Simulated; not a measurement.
# B₂+ (quartet): inputs that go wrong at distance B1–B2 = 2.296 Å

2 inputs are run for B₂+ (quartet) as typed; the log has to tell whether the result can be used and what must change.

The runs use an electronic-structure code, Gaussian basis; the settings change from run to run.

29 further runs of the same task are left out: 8 for a known fault of the program, 15 that didn't finish, 6 set aside as unsound or not needed. Runs told in other sessions of the task aren't counted.

**1. The system**

The geometry derives from a PBE0/def2-TZVP stationary point (not a proven minimum). One bond is set to the value named and the two fragments are kept rigid.

2 atoms, charge 1, spin multiplicity 4.

Atoms are counted from 1 here; the program's logs count them from 0.

No contacts short enough for the rule that draws bonds.

**2. Input 1**

File in.yaml:

```yaml
crystal:
  periodic: [false, false, false]
  atoms:
    - {symbol: B, position_ang: [0.000000, 0.000000, 0.000000]}
    - {symbol: B, position_ang: [0.000000, 0.000000, 2.296000]}
basis:
  gaussian: {orbitals: aug-cc-pVDZ}
total_charge: 1
magnetization: {spin_polarized: false, initial_magnetization: 3}
hamiltonian: {xc: pbe}
correlation: {active_space: {window: {electrons: 5, orbitals: 5}}}
```

Launch:

```
$ dft run in.yaml --threads 1 --pin off --events-out ev --progress --plain --max-ram 2393MiB
```

The log of the run:

```text
Error: invalid value for `correlation.active_space`: it starts from restricted Hartree–Fock orbitals; set hamiltonian.xc: hf without magnetization.spin_polarized
```

Wall time 0.03 s (1 thread of Arm Neoverse V1, shared host).

Diagnosis: The run was refused. An active space is asked on a functional's orbitals. To mend it, start from Hartree-Fock.

**3. Input 2**

File in.yaml:

```yaml
crystal:
  periodic: [false, false, false]
  atoms:
    - {symbol: B, position_ang: [0.000000, 0.300000, 2.346000]}
    - {symbol: B, position_ang: [0.000000, 0.000000, 2.296000]}
basis:
  gaussian: {orbitals: def2-mTZVP}
total_charge: 1
magnetization: {spin_polarized: false, initial_magnetization: 3}
correlation: {method: ccsd, electrons: outside_noble_gas}
```

Same command.

The log of the run:

```text
Functional definition: HF
  name "HF"
  cite "Fock, Z. Phys. 61, 126 (1930) doi:10.1007/BF01340294"
  parent pbe
  exchange = exact_x
  correlation = 0
347 factors; integrals over basis functions are off by at most 5.4e-5 eV
mean field evaluation 1: about -993.3660 eV, gradient 1.4e1 eV
mean field evaluation 2: about -993.3534 eV, gradient 1.4e1 eV
mean field evaluation 4: about -993.7190 eV, gradient 2.4e-1 eV
mean field evaluation 8: about -993.7192 eV, gradient 8.7e-5 eV
mean field evaluation 16: about -995.0410 eV, gradient 8.1e-1 eV
mean field evaluation 32: about -993.7205 eV, gradient 1.5e0 eV
mean field evaluation 64: about -995.1181 eV, gradient 1.2e0 eV
mean field evaluation 96: about -995.1195 eV, gradient 1.2e-3 eV
mean field evaluation 128: about -995.1193 eV, gradient 1.8e-1 eV
mean field evaluation 160: about -995.1359 eV, gradient 1.4e-1 eV
a density is far from that of the atoms, so the factors are made again for it
356 factors; integrals over basis functions are off by at most 4.0e-5 eV
mean field evaluation 192: about -993.7193 eV, gradient 5.9e-5 eV
mean field evaluation 224: about -995.1233 eV, gradient 3.0e-1 eV
mean field evaluation 256: about -995.1188 eV, gradient 1.8e-1 eV
mean field evaluation 288: about -995.1197 eV, gradient 1.5e-1 eV
mean field -995.12506205 eV, -36.5701715104 hartree, gradient 1.5e-6 eV, S^2 3.750000; 11 other end points of the search recorded, 0 dependent functions left out
mean field evaluation 320: about -993.8207 eV, gradient 9.4e-3 eV
mean field evaluation 352: about -995.1995 eV, gradient 1.4e-1 eV
determinant -995.12506205 eV, -36.5701715104 hartree, with singles and doubles -997.00198544 eV, -36.6391471727 hartree
determinant -995.12194898 eV, -36.5700571070 hartree, with singles and doubles -997.01721987 eV, -36.6397070275 hartree
determinant -993.71926289 eV, -36.5185093440 hartree, with singles and doubles -996.21957179 eV, -36.6103940013 hartree
determinant -995.12506205 eV, -36.5701715104 hartree, with singles and doubles -997.02689949 eV, -36.6400627470 hartree
determinant -995.12194898 eV, -36.5700571070 hartree, with singles and doubles -997.03000227 eV, -36.6401767720 hartree
2 core orbitals not correlated: weight in the atoms' cores, before any rotation towards them, 0.988 or more for the frozen orbitals, at most 0.006 for the correlated occupied ones
reference -995.12194898 eV, -36.5700571070 hartree; 4, 1 occupied and 32, 35 virtual orbitals, 356 factors
second order -1.54113271 eV of doubles, -0.00265314 eV of singles
cycle   1  -1.90805367 eV  change   -3.8e-7 eV  update   7.7e-7
Total energy: -997.03000264 eV, -36.6401767858 hartree
```

It took 1.7 s on 1 thread of Arm Neoverse V1, shared host.

Diagnosis: The run converged, which proves nothing about the input. One atom lies on top of another. The shortest distance is 0.30 Å, against 2.30 Å in the geometry of step 1. Its energy belongs to another geometry. Cure: restore its position.

**4. How the runs ended**

| input | level | ended | cause | time |
| --- | --- | --- | --- | --- |
| 1 | CASSCF(5,5)/aug-cc-pVDZ | refused | an active space is asked on a functional's orbitals | 0.03 s |
| 2 | CCSD on ROHF/def2-mTZVP | converged | one atom lies on top of another | 1.7 s |

1 refused, 1 converged. The input that converges on a wrong geometry or spin is the dangerous one: no error points at it, so geometry and ⟨S²⟩ have to be checked.
